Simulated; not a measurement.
# CH4+ (doublet): PBE, BLYP, r2SCAN, B97M-V, PBE0, B3LYP, wB97M-V, B2PLYP over vertical gaps between states, def2-QZVPP

How well do these functionals follow the top wave-function level for CH4+ (doublet) over vertical gaps between states?

Method: def2-QZVPP, all electrons in the functionals, frozen cores in the correlation of double hybrids and RPA; program: unnamed code, Gaussian basis.

The runs, in order: PBE, BLYP, r2SCAN, B97M-V, PBE0, B3LYP, wB97M-V, B2PLYP, at charge 1, doublet; charge 1, quartet.

**1. What is computed**

The geometry is a PBE0/def2-TZVP stationary point (not a proven minimum).

5 atoms, charge 1, spin multiplicity 2.

Atoms are counted from 1 here; the program's logs count them from 0.

Bond lengths: C1–H2 1.120 Å, C1–H3 1.120 Å, C1–H4 1.120 Å, C1–H5 1.120 Å. Angles: H2–C1–H3 96.2°, H2–C1–H4 96.2°, H2–C1–H5 141.6°, H3–C1–H4 141.6°, H3–C1–H5 96.2°, H4–C1–H5 96.2°.

Geometry (Å):

```xyz
5
charge 1, multiplicity 2
C     0.0000    0.0000    0.0000
H     0.3646    0.7500    0.7480
H    -0.3742   -0.7450    0.7482
H    -0.3622    0.7462   -0.7529
H     0.3718   -0.7512   -0.7433
```

No dispersion term is added; B97M-V, wB97M-V hold VV10 nonlocal correlation. B3LYP takes the VWN-RPA correlation.

The geometry shown and the zero of energy belong to the point charge 1, doublet. The yardstick, UCCSD(T), and other wave-function levels (R restricted, U unrestricted, valence and pair active spaces) come from earlier runs.

**2. PBE, charge 1, doublet**

File in.yaml:

```yaml
crystal:
  periodic: [false, false, false]
  atoms:
    - {symbol: C, position_ang: [0.000000, 0.000000, 0.000000]}
    - {symbol: H, position_ang: [0.364650, 0.749992, 0.747980]}
    - {symbol: H, position_ang: [-0.374199, -0.745045, 0.748208]}
    - {symbol: H, position_ang: [-0.362222, 0.746225, -0.752912]}
    - {symbol: H, position_ang: [0.371770, -0.751172, -0.743276]}
basis:
  gaussian: {orbitals: "def2-QZVPP.json"}
total_charge: 1
magnetization: {spin_polarized: true, initial_magnetization: 1}
hamiltonian: {xc: {name: PBE}}
output: {orbitals: {seedname: orbitals}}
```

Started as:

```sh
> dft run in.yaml --threads 1 --pin off --events-out ev --progress --plain --max-ram 2393MiB
```

Log:

```text
Functional definition: PBE
  name "PBE"
  cite "Perdew, Burke & Ernzerhof, Phys. Rev. Lett. 77, 3865 (1996) doi:10.1103/PhysRevLett.77.3865"
  parent pbe
  parameter kappa = 0.804
  parameter beta = 0.06672455060314922
  exchange = pbe_x(kappa = kappa, mu = beta*pi^2/3)
  correlation = pbe_c(beta = beta)
431 factors; their error is unknown
mean field evaluation 1: about -1079.3622 eV, gradient 4.6e1 eV
mean field evaluation 2: about -1076.4165 eV, gradient 4.7e1 eV
mean field evaluation 4: about -1088.7262 eV, gradient 1.5e-1 eV
mean field evaluation 8: about -1088.7213 eV, gradient 1.4e-1 eV
mean field -1088.72135953 eV, -40.0097720010 hartree, gradient 3.9e-5 eV, S^2 0.751903; 0 other end points of the search recorded, 0 dependent functions left out
reference -1088.72138934 eV, -40.0097730962 hartree; 5, 4 occupied and 172, 173 virtual orbitals, 431 factors
Total energy: -1088.72138934 eV, -40.0097730962 hartree
```

It took 4 s on 1 thread of Arm Neoverse N1, shared host.

From the report: ⟨S²⟩ of the determinant 0.752 (pure doublet: 0.75).

**3. PBE, charge 1, quartet**

Edit in.yaml of step 2 so:

```diff
@@ -11,3 +11,3 @@
 total_charge: 1
-magnetization: {spin_polarized: true, initial_magnetization: 1}
+magnetization: {spin_polarized: true, initial_magnetization: 3}
 hamiltonian: {xc: {name: PBE}}
```

The command is unchanged.

Log:

```text
Functional definition: PBE
  name "PBE"
  cite "Perdew, Burke & Ernzerhof, Phys. Rev. Lett. 77, 3865 (1996) doi:10.1103/PhysRevLett.77.3865"
  parent pbe
  parameter kappa = 0.804
  parameter beta = 0.06672455060314922
  exchange = pbe_x(kappa = kappa, mu = beta*pi^2/3)
  correlation = pbe_c(beta = beta)
431 factors; their error is unknown
mean field evaluation 1: about -1071.7691 eV, gradient 3.6e1 eV
mean field evaluation 2: about -1070.0833 eV, gradient 3.7e1 eV
mean field evaluation 4: about -1076.6483 eV, gradient 1.2e1 eV
mean field evaluation 8: about -1077.7795 eV, gradient 2.5e-1 eV
mean field evaluation 16: about -1077.7736 eV, gradient 2.5e-4 eV
mean field evaluation 32: about -1077.7736 eV, gradient 3.1e-4 eV
mean field -1077.77356973 eV, -39.6074481465 hartree, gradient 3.7e-6 eV, S^2 3.751668; 3 other end points of the search recorded, 0 dependent functions left out
reference -1077.77361573 eV, -39.6074498369 hartree; 6, 3 occupied and 171, 174 virtual orbitals, 431 factors
Total energy: -1077.77361573 eV, -39.6074498369 hartree
```

Run time: 12 s. Hardware: 1 thread of Arm Neoverse N1, shared host.

From the report: ⟨S²⟩ of the determinant 3.752 (pure quartet: 3.75).

From charge 1, doublet: +252.5 kcal/mol.

**4. BLYP, charge 1, doublet**

Edit in.yaml of step 3 so:

```diff
@@ -11,4 +11,3 @@
 total_charge: 1
-magnetization: {spin_polarized: true, initial_magnetization: 3}
-hamiltonian: {xc: {name: PBE}}
-output: {orbitals: {seedname: orbitals}}
+magnetization: {spin_polarized: true, initial_magnetization: 1}
+hamiltonian: {xc: {name: BLYP}}
```

Same command.

Log:

```text
Functional definition: BLYP
  name "BLYP"
  cite "Becke, Phys. Rev. A 38, 3098 (1988) doi:10.1103/PhysRevA.38.3098"
  cite "Lee, Yang & Parr, Phys. Rev. B 37, 785 (1988) doi:10.1103/PhysRevB.37.785"
  parameter beta = 0.0042
  parameter a = 0.04918
  parameter b = 0.132
  parameter c = 0.2533
  parameter d = 0.349
  exchange = b88_x(beta = beta)
  correlation = lyp_c(a = a, b = b, c = c, d = d)
431 factors; their error is unknown
mean field evaluation 1: about -1079.5919 eV, gradient 4.8e1 eV
mean field evaluation 2: about -1075.6372 eV, gradient 5.0e1 eV
mean field evaluation 4: about -1089.7647 eV, gradient 1.8e-1 eV
mean field evaluation 8: about -1089.7595 eV, gradient 1.5e-1 eV
mean field -1089.75954767 eV, -40.0479247114 hartree, gradient 3.7e-5 eV, S^2 0.751621; 0 other end points of the search recorded, 0 dependent functions left out
reference -1089.75976891 eV, -40.0479328418 hartree; 5, 4 occupied and 172, 173 virtual orbitals, 431 factors
Total energy: -1089.75976891 eV, -40.0479328418 hartree
```

Wall time 4.4 s (1 thread of Arm Neoverse N1, shared host).

From the report: ⟨S²⟩ of the determinant 0.752 (pure doublet: 0.75).

**5. BLYP, charge 1, quartet**

Edit in.yaml of step 4 so:

```diff
@@ -11,3 +11,3 @@
 total_charge: 1
-magnetization: {spin_polarized: true, initial_magnetization: 1}
+magnetization: {spin_polarized: true, initial_magnetization: 3}
 hamiltonian: {xc: {name: BLYP}}
```

Same command.

Log:

```text
Functional definition: BLYP
  name "BLYP"
  cite "Becke, Phys. Rev. A 38, 3098 (1988) doi:10.1103/PhysRevA.38.3098"
  cite "Lee, Yang & Parr, Phys. Rev. B 37, 785 (1988) doi:10.1103/PhysRevB.37.785"
  parameter beta = 0.0042
  parameter a = 0.04918
  parameter b = 0.132
  parameter c = 0.2533
  parameter d = 0.349
  exchange = b88_x(beta = beta)
  correlation = lyp_c(a = a, b = b, c = c, d = d)
431 factors; their error is unknown
mean field evaluation 1: about -1072.2123 eV, gradient 3.7e1 eV
mean field evaluation 2: about -1069.9991 eV, gradient 3.9e1 eV
mean field evaluation 4: about -1077.5577 eV, gradient 1.2e1 eV
mean field evaluation 8: about -1078.7603 eV, gradient 1.5e-1 eV
mean field evaluation 16: about -1078.7535 eV, gradient 4.1e-4 eV
mean field evaluation 32: about -1078.7369 eV, gradient 1.2e0 eV
mean field -1078.75348950 eV, -39.6434595336 hartree, gradient 2.1e-6 eV, S^2 3.751679; 3 other end points of the search recorded, 0 dependent functions left out
reference -1078.75379201 eV, -39.6434706508 hartree; 6, 3 occupied and 171, 174 virtual orbitals, 431 factors
Total energy: -1078.75379201 eV, -39.6434706508 hartree
```

It took 16 s on 1 thread of Arm Neoverse N1, shared host; peak memory 0.25 GiB.

From the report: ⟨S²⟩ of the determinant 3.752 (pure quartet: 3.75).

From charge 1, doublet: +253.8 kcal/mol.

**6. r2SCAN, charge 1, doublet**

Edit in.yaml of step 5 so:

```diff
@@ -11,3 +11,3 @@
 total_charge: 1
-magnetization: {spin_polarized: true, initial_magnetization: 3}
-hamiltonian: {xc: {name: BLYP}}
+magnetization: {spin_polarized: true, initial_magnetization: 1}
+hamiltonian: {xc: {name: r2SCAN}}
```

Launched as before.

Log:

```text
Functional definition: r2SCAN
  name "r2SCAN"
  cite "Furness, Kaplan, Ning, Perdew & Sun, J. Phys. Chem. Lett. 11, 8208 (2020) doi:10.1021/acs.jpclett.0c02405"
  cite "Furness, Kaplan, Ning, Perdew & Sun, J. Phys. Chem. Lett. 11, 9248 (2020) doi:10.1021/acs.jpclett.0c03077"
  parent r2scan
  parameter k0 = 0.174
  parameter k1 = 0.065
  parameter a1 = 4.9479
  exchange = r2scan_x(k0 = k0, k1 = k1, a1 = a1)
  correlation = r2scan_c
431 factors; their error is unknown
mean field evaluation 1: about -1082.2301 eV, gradient 4.1e1 eV
mean field evaluation 2: about -1082.6148 eV, gradient 3.7e1 eV
mean field evaluation 4: about -1089.7005 eV, gradient 1.7e-1 eV
mean field evaluation 8: about -1089.6963 eV, gradient 1.4e-1 eV
mean field -1089.69634584 eV, -40.0456020867 hartree, gradient 3.1e-5 eV, S^2 0.754009; 0 other end points of the search recorded, 0 dependent functions left out
reference -1089.69635511 eV, -40.0456024276 hartree; 5, 4 occupied and 172, 173 virtual orbitals, 431 factors
Total energy: -1089.69635511 eV, -40.0456024276 hartree
```

It took 7 s on 1 thread of Arm Neoverse N1, shared host.

From the report: ⟨S²⟩ of the determinant 0.754 (pure doublet: 0.75).

**7. r2SCAN, charge 1, quartet**

Edit in.yaml of step 6 so:

```diff
@@ -11,3 +11,3 @@
 total_charge: 1
-magnetization: {spin_polarized: true, initial_magnetization: 1}
+magnetization: {spin_polarized: true, initial_magnetization: 3}
 hamiltonian: {xc: {name: r2SCAN}}
```

Same command.

Log:

```text
Functional definition: r2SCAN
  name "r2SCAN"
  cite "Furness, Kaplan, Ning, Perdew & Sun, J. Phys. Chem. Lett. 11, 8208 (2020) doi:10.1021/acs.jpclett.0c02405"
  cite "Furness, Kaplan, Ning, Perdew & Sun, J. Phys. Chem. Lett. 11, 9248 (2020) doi:10.1021/acs.jpclett.0c03077"
  parent r2scan
  parameter k0 = 0.174
  parameter k1 = 0.065
  parameter a1 = 4.9479
  exchange = r2scan_x(k0 = k0, k1 = k1, a1 = a1)
  correlation = r2scan_c
431 factors; their error is unknown
mean field evaluation 1: about -1073.9389 eV, gradient 3.2e1 eV
mean field evaluation 2: about -1075.4388 eV, gradient 2.6e1 eV
mean field evaluation 4: about -1078.7436 eV, gradient 7.2e-1 eV
mean field evaluation 8: about -1078.7373 eV, gradient 2.0e-1 eV
mean field evaluation 16: about -1078.7375 eV, gradient 5.0e-5 eV
mean field evaluation 32: about -1078.7375 eV, gradient 2.5e-6 eV
mean field -1078.73751196 eV, -39.6428723699 hartree, gradient 5.6e-6 eV, S^2 3.753468; 3 other end points of the search recorded, 0 dependent functions left out
reference -1078.73752764 eV, -39.6428729462 hartree; 6, 3 occupied and 171, 174 virtual orbitals, 431 factors
Total energy: -1078.73752764 eV, -39.6428729462 hartree
```

It took 24 s on 1 thread of Arm Neoverse N1, shared host; peak memory 0.27 GiB.

From the report: ⟨S²⟩ of the determinant 3.753 (pure quartet: 3.75).

From charge 1, doublet: +252.7 kcal/mol.

**8. B97M-V, charge 1, doublet**

Edit in.yaml of step 7 so:

```diff
@@ -11,3 +11,3 @@
 total_charge: 1
-magnetization: {spin_polarized: true, initial_magnetization: 3}
-hamiltonian: {xc: {name: r2SCAN}}
+magnetization: {spin_polarized: true, initial_magnetization: 1}
+hamiltonian: {xc: {name: B97M-V}}
```

The command is unchanged.

Log, shortened:

```text
Functional definition: B97M-V
  name "B97M-V"
  cite "Mardirossian & Head-Gordon, J. Chem. Phys. 142, 074111 (2015) doi:10.1063/1.4907719"
  cite "Becke, J. Chem. Phys. 107, 8554 (1997) doi:10.1063/1.475007"
  cite "Vydrov & Van Voorhis, J. Chem. Phys. 133, 244103 (2010) doi:10.1063/1.3521275"
  # Of w^i u^j: cxij and so on, Table III.
[...]
  gx(w, u) = cx00 + cx01*u + cx02*u^2 + (cx10 + cx11*u)*w
  gss(w, u) = css00 + css02*u^2 + css10*w + (css32*w^3 + css42*w^4)*u^2
  gos(w, u) = cos00 + cos01*u + cos03*u^3 + cos10*w + cos32*w^3*u^2
[...]
      + integral(e_c_pw_mod_opposite_spin*gos(b97_w_opposite, b97_u_opposite)) + vv10(b, c)
431 factors; their error is unknown
[...]
mean field -1090.34154056 eV, -40.0693125556 hartree, gradient 5.0e-5 eV, S^2 0.752678; 0 other end points of the search recorded, 0 dependent functions left out
reference -1090.34158411 eV, -40.0693141559 hartree; 5, 4 occupied and 172, 173 virtual orbitals, 431 factors
Total energy: -1090.34158411 eV, -40.0693141559 hartree
```

Wall time 16 s (1 thread of Arm Neoverse N1, shared host); peak memory 0.28 GiB.

From the report: ⟨S²⟩ of the determinant 0.753 (pure doublet: 0.75).

**9. B97M-V, charge 1, quartet**

Edit in.yaml of step 8 so:

```diff
@@ -11,3 +11,3 @@
 total_charge: 1
-magnetization: {spin_polarized: true, initial_magnetization: 1}
+magnetization: {spin_polarized: true, initial_magnetization: 3}
 hamiltonian: {xc: {name: B97M-V}}
```

The command is unchanged.

Log, shortened:

```text
Functional definition: B97M-V
  name "B97M-V"
  cite "Mardirossian & Head-Gordon, J. Chem. Phys. 142, 074111 (2015) doi:10.1063/1.4907719"
  cite "Becke, J. Chem. Phys. 107, 8554 (1997) doi:10.1063/1.475007"
  cite "Vydrov & Van Voorhis, J. Chem. Phys. 133, 244103 (2010) doi:10.1063/1.3521275"
  # Of w^i u^j: cxij and so on, Table III.
[...]
  gx(w, u) = cx00 + cx01*u + cx02*u^2 + (cx10 + cx11*u)*w
  gss(w, u) = css00 + css02*u^2 + css10*w + (css32*w^3 + css42*w^4)*u^2
  gos(w, u) = cos00 + cos01*u + cos03*u^3 + cos10*w + cos32*w^3*u^2
[...]
      + integral(e_c_pw_mod_opposite_spin*gos(b97_w_opposite, b97_u_opposite)) + vv10(b, c)
431 factors; their error is unknown
[...]
mean field -1078.99151904 eV, -39.6522069581 hartree, gradient 1.8e-5 eV, S^2 3.754089; 7 other end points of the search recorded, 0 dependent functions left out
reference -1078.99158425 eV, -39.6522093543 hartree; 6, 3 occupied and 171, 174 virtual orbitals, 431 factors
Total energy: -1078.99158425 eV, -39.6522093543 hartree
```

It took 84 s on 1 thread of Arm Neoverse N1, shared host; peak memory 0.33 GiB.

From the report: ⟨S²⟩ of the determinant 3.754 (pure quartet: 3.75).

From charge 1, doublet: +261.7 kcal/mol.

**10. PBE0, charge 1, doublet**

Edit in.yaml of step 9 so:

```diff
@@ -11,3 +11,4 @@
 total_charge: 1
-magnetization: {spin_polarized: true, initial_magnetization: 3}
-hamiltonian: {xc: {name: B97M-V}}
+magnetization: {spin_polarized: true, initial_magnetization: 1}
+hamiltonian: {xc: {name: PBE0}}
+output: {orbitals: {seedname: orbitals}}
```

The command is unchanged.

Log:

```text
Functional definition: PBE0
  name "PBE0"
  cite "Adamo & Barone, J. Chem. Phys. 110, 6158 (1999) doi:10.1063/1.478522"
  cite "Perdew, Burke & Ernzerhof, Phys. Rev. Lett. 77, 3865 (1996) doi:10.1103/PhysRevLett.77.3865"
  parent pbe
  parameter a = 0.25
  parameter kappa = 0.804
  parameter beta = 0.06672455060314922
  exchange = (1 - a)*pbe_x(kappa = kappa, mu = beta*pi^2/3) + a*exact_x
  correlation = pbe_c(beta = beta)
431 factors; their error is unknown
mean field evaluation 1: about -1082.8300 eV, gradient 3.8e1 eV
mean field evaluation 2: about -1084.4594 eV, gradient 3.0e1 eV
mean field evaluation 4: about -1088.9005 eV, gradient 8.3e-2 eV
mean field evaluation 8: about -1088.8977 eV, gradient 7.6e-4 eV
mean field -1088.89771349 eV, -40.0162528895 hartree, gradient 1.6e-5 eV, S^2 0.752731; 0 other end points of the search recorded, 0 dependent functions left out
reference -1088.89773511 eV, -40.0162536840 hartree; 5, 4 occupied and 172, 173 virtual orbitals, 431 factors
Total energy: -1088.89773511 eV, -40.0162536840 hartree
```

Run time: 3.6 s. Hardware: 1 thread of Arm Neoverse N1, shared host.

From the report: ⟨S²⟩ of the determinant 0.753 (pure doublet: 0.75).

**11. PBE0, charge 1, quartet**

Edit in.yaml of step 10 so:

```diff
@@ -11,3 +11,3 @@
 total_charge: 1
-magnetization: {spin_polarized: true, initial_magnetization: 1}
+magnetization: {spin_polarized: true, initial_magnetization: 3}
 hamiltonian: {xc: {name: PBE0}}
```

Launched as before.

Log:

```text
Functional definition: PBE0
  name "PBE0"
  cite "Adamo & Barone, J. Chem. Phys. 110, 6158 (1999) doi:10.1063/1.478522"
  cite "Perdew, Burke & Ernzerhof, Phys. Rev. Lett. 77, 3865 (1996) doi:10.1103/PhysRevLett.77.3865"
  parent pbe
  parameter a = 0.25
  parameter kappa = 0.804
  parameter beta = 0.06672455060314922
  exchange = (1 - a)*pbe_x(kappa = kappa, mu = beta*pi^2/3) + a*exact_x
  correlation = pbe_c(beta = beta)
431 factors; their error is unknown
mean field evaluation 1: about -1074.1764 eV, gradient 2.8e1 eV
mean field evaluation 2: about -1076.0445 eV, gradient 1.9e1 eV
mean field evaluation 4: about -1077.9051 eV, gradient 4.4e-1 eV
mean field evaluation 8: about -1077.9072 eV, gradient 1.7e-2 eV
mean field evaluation 16: about -1077.9072 eV, gradient 1.2e-4 eV
mean field -1077.90718483 eV, -39.6123584106 hartree, gradient 4.5e-6 eV, S^2 3.751969; 1 other end points of the search recorded, 0 dependent functions left out
reference -1077.90721919 eV, -39.6123596735 hartree; 6, 3 occupied and 171, 174 virtual orbitals, 431 factors
Total energy: -1077.90721919 eV, -39.6123596735 hartree
```

Run time: 9 s. Hardware: 1 thread of Arm Neoverse N1, shared host; peak memory 0.26 GiB.

From the report: ⟨S²⟩ of the determinant 3.752 (pure quartet: 3.75).

From charge 1, doublet: +253.4 kcal/mol.

**12. B3LYP, charge 1, doublet**

Edit in.yaml of step 11 so:

```diff
@@ -11,4 +11,3 @@
 total_charge: 1
-magnetization: {spin_polarized: true, initial_magnetization: 3}
-hamiltonian: {xc: {name: PBE0}}
-output: {orbitals: {seedname: orbitals}}
+magnetization: {spin_polarized: true, initial_magnetization: 1}
+hamiltonian: {xc: {name: B3LYP}}
```

Same command.

Log:

```text
Functional definition: B3LYP
  name "B3LYP"
  cite "Stephens, Devlin, Chabalowski & Frisch, J. Phys. Chem. 98, 11623 (1994) doi:10.1021/j100096a001"
  cite "Becke, Phys. Rev. A 38, 3098 (1988) doi:10.1103/PhysRevA.38.3098"
  cite "Lee, Yang & Parr, Phys. Rev. B 37, 785 (1988) doi:10.1103/PhysRevB.37.785"
  cite "Vosko, Wilk & Nusair, Can. J. Phys. 58, 1200 (1980) doi:10.1139/p80-159"
  parameter a0 = 0.2
  parameter ax = 0.72
  parameter ac = 0.81
  exchange = (1 - a0 - ax)*slater_x + ax*b88_x + a0*exact_x
  correlation = (1 - ac)*vwn_rpa_c + ac*lyp_c
431 factors; their error is unknown
mean field evaluation 1: about -1083.2617 eV, gradient 4.1e1 eV
mean field evaluation 2: about -1084.1187 eV, gradient 3.5e1 eV
mean field evaluation 4: about -1090.5145 eV, gradient 7.8e-2 eV
mean field evaluation 8: about -1090.5111 eV, gradient 3.2e-3 eV
mean field -1090.51105570 eV, -40.0755421219 hartree, gradient 2.0e-5 eV, S^2 0.752134; 0 other end points of the search recorded, 0 dependent functions left out
reference -1090.51121736 eV, -40.0755480630 hartree; 5, 4 occupied and 172, 173 virtual orbitals, 431 factors
Total energy: -1090.51121736 eV, -40.0755480630 hartree
```

Wall time 4.3 s (1 thread of Arm Neoverse N1, shared host).

From the report: ⟨S²⟩ of the determinant 0.752 (pure doublet: 0.75).

**13. B3LYP, charge 1, quartet**

Edit in.yaml of step 12 so:

```diff
@@ -11,3 +11,3 @@
 total_charge: 1
-magnetization: {spin_polarized: true, initial_magnetization: 1}
+magnetization: {spin_polarized: true, initial_magnetization: 3}
 hamiltonian: {xc: {name: B3LYP}}
```

The command is unchanged.

Log, shortened:

```text
Functional definition: B3LYP
  name "B3LYP"
  cite "Stephens, Devlin, Chabalowski & Frisch, J. Phys. Chem. 98, 11623 (1994) doi:10.1021/j100096a001"
  cite "Becke, Phys. Rev. A 38, 3098 (1988) doi:10.1103/PhysRevA.38.3098"
  cite "Lee, Yang & Parr, Phys. Rev. B 37, 785 (1988) doi:10.1103/PhysRevB.37.785"
  cite "Vosko, Wilk & Nusair, Can. J. Phys. 58, 1200 (1980) doi:10.1139/p80-159"
[...]
431 factors; their error is unknown
[...]
mean field -1079.42532866 eV, -39.6681491674 hartree, gradient 3.2e-6 eV, S^2 3.751900; 1 other end points of the search recorded, 0 dependent functions left out
reference -1079.42555348 eV, -39.6681574294 hartree; 6, 3 occupied and 171, 174 virtual orbitals, 431 factors
Total energy: -1079.42555348 eV, -39.6681574294 hartree
```

It took 10 s on 1 thread of Arm Neoverse N1, shared host; peak memory 0.26 GiB.

From the report: ⟨S²⟩ of the determinant 3.752 (pure quartet: 3.75).

From charge 1, doublet: +255.6 kcal/mol.

**14. wB97M-V, charge 1, doublet**

Edit in.yaml of step 13 so:

```diff
@@ -11,3 +11,4 @@
 total_charge: 1
-magnetization: {spin_polarized: true, initial_magnetization: 3}
-hamiltonian: {xc: {name: B3LYP}}
+magnetization: {spin_polarized: true, initial_magnetization: 1}
+hamiltonian: {xc: {name: wB97M-V}}
+output: {orbitals: {seedname: orbitals}}
```

Launched as before.

Log, shortened:

```text
Functional definition: wB97M-V
  name "wB97M-V"
  cite "Mardirossian & Head-Gordon, J. Chem. Phys. 144, 214110 (2016) doi:10.1063/1.4952647"
  cite "Becke, J. Chem. Phys. 107, 8554 (1997) doi:10.1063/1.475007"
  cite "Vydrov & Van Voorhis, J. Chem. Phys. 133, 244103 (2010) doi:10.1063/1.3521275"
  # Of w^i u^j: cxij and so on, Table III.
[...]
  gx(w, u) = 1 - cx + cx01*u + cx10*w
  gss(w, u) = css00 + css04*u^4 + css10*w + css20*w^2 + css43*w^4*u^3
  gos(w, u) = cos00 + cos10*w + (cos20 + cos21*u)*w^2 + (cos60 + cos61*u)*w^6
[...]
      + integral(e_c_pw_mod_opposite_spin*gos(b97_w_opposite, b97_u_opposite)) + vv10(b, c)
431 factors; their error is unknown
143 factors; integrals over basis functions are off by at most 1.1e-5 eV
[...]
mean field -1089.26462639 eV, -40.0297366896 hartree, gradient 1.4e-5 eV, S^2 0.751080; 0 other end points of the search recorded, 0 dependent functions left out
reference -1089.26466136 eV, -40.0297379748 hartree; 5, 4 occupied and 172, 173 virtual orbitals, 431 factors
Total energy: -1089.26466136 eV, -40.0297379748 hartree
```

Wall time 11 s (1 thread of Arm Neoverse N1, shared host); peak memory 0.28 GiB.

From the report: ⟨S²⟩ of the determinant 0.751 (pure doublet: 0.75).

[end of part 1 of 2]
